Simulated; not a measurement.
According to PBEsol in a plane-wave PAW code, CeO₂ in the fluorite structure (Fm-3m) relaxes to a = 5.399 Å. Ce has 8 nearest neighbours from 2.34 Å (cubic); O has 4 nearest neighbours from 2.34 Å (tetrahedral). Its formation energy from the elements is -3.45 eV/atom, with no fitted shifts.

The Kohn–Sham gap is 1.96 eV (indirect). The valence maximum lies on the K–Γ line, 28 % of the way from K and the conduction minimum at L (4 equivalent valleys). Gap from PBEsol with spin–orbit coupling: 1.88 eV. Electrons at the band edge weigh 1.3, 11, 11 mₑ (principal values). The hole mass is 1.1, 1.3, 1.9 mₑ (principal values).

An equation-of-state fit gives a bulk modulus of 1910 kbar. The relaxed-ion elastic constants in GPa are C11 = 357, C12 = 109, C44 = 58.9. The elastic constants imply a Debye temperature near 468 K. Perturbation theory gives ε∞ = 7.84. Letting the ions move raises it to ε0 = 28.6. Born charges are Ce +5.77, O -2.88 e. The phonon dispersion is stable (no imaginary branch). Without the LO–TO term the highest mode at Γ lies at 433 cm⁻¹.

Measured, for comparison: a (Å) 5.391 [0 K or low temperature; 0 K; as given in arXiv:2411.06536] against 5.399; B₀ (GPa) 220 [room temperature; as given in High Pressure Brillouin Spectroscopy and X-ray Diffraction of Cerium Dioxide, PMC8269805] against 191; ε∞ 5.31 [temperature not stated; as given in Toward a consistent prediction of defect chemistry in CeO2 (PMC9835833)] against 7.84. The calculation is for a static lattice.

The PBEsol relaxation kept the symmetry of its start. No spin polarisation was allowed. The 4f shell is in the valence. No Hubbard U is applied. The references are the lowest solids computed at this level, not always the standard phases (solids in place of the gases). Spin–orbit coupling is left out wherever it is not named.

Potentials: the earlier of the program's two PAW sets. The files were generated under PBE; for other functionals the program regenerates the frozen cores, and for LDA and PBEsol the local potential too.
